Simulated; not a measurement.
Sb$_{2}$Pt:
```yaml
crystal:
  lattice:
    - [6.50306, 0.00000, 0.00000]
    - [0.00000, 6.50306, 0.00000]
    - [0.00000, 0.00000, 6.50306]
  atoms:
    - { symbol: Pt, position: [0.00000, 0.00000, 0.00000] }
    - { symbol: Pt, position: [0.50000, 0.00000, 0.50000] }
    - { symbol: Pt, position: [0.50000, 0.50000, 0.00000] }
    - { symbol: Pt, position: [0.00000, 0.50000, 0.50000] }
    - { symbol: Sb, position: [0.37549, 0.37549, 0.37549] }
    - { symbol: Sb, position: [0.12451, 0.62451, 0.87549] }
    - { symbol: Sb, position: [0.87549, 0.12451, 0.62451] }
    - { symbol: Sb, position: [0.62451, 0.87549, 0.12451] }
    - { symbol: Sb, position: [0.62451, 0.62451, 0.62451] }
    - { symbol: Sb, position: [0.87549, 0.37549, 0.12451] }
    - { symbol: Sb, position: [0.12451, 0.87549, 0.37549] }
    - { symbol: Sb, position: [0.37549, 0.12451, 0.87549] }
```

Relaxed with r²SCAN. Special points in fractions of this cell's reciprocal vectors: Γ (0.000, 0.000, 0.000); X (0.000, 0.500, 0.000); M (0.500, 0.500, 0.000); R (0.500, 0.500, 0.500); X1 (0.500, 0.000, 0.000).

Task: List the band energies nearest the Fermi level at these points for r²SCAN with spin–orbit coupling (plane waves, PAW).

Result: In eV from the Fermi level; about four levels below and three above (degenerate sets whole), none deeper than 8.9 eV; points with the same levels are listed once.

```json
[
 {"k": "Γ", "below": "-0.42 -0.42 -0.42 -0.42", "above": "0.02 0.02 0.02 0.02"},
 {"k": "X", "below": "-0.77 -0.77 -0.77 -0.77", "above": "0.85 0.85 0.85 0.85"},
 {"k": "M", "below": "-0.77 -0.77 -0.77 -0.77", "above": "1.76 1.76 1.76 1.76"},
 {"k": "R", "below": "-0.02 -0.02 -0.02 -0.02 -0.02 -0.02", "above": "0.11 0.11 2.64 2.64"}
]
```

Space group Pa-3. Symmetry was held in the r²SCAN relaxation. No spin polarisation was allowed. The measured gap is 0.11 eV (0 K or low temperature; as given in Y. Saeed, N. Singh, D. Parker et al., Journal of Applied Physics (2013), arXiv:1402.4256), which this level misses. The Fermi level of a semimetal is unsure by some 0.05 eV on such meshes.

Potentials: the later of the program's two PAW sets.
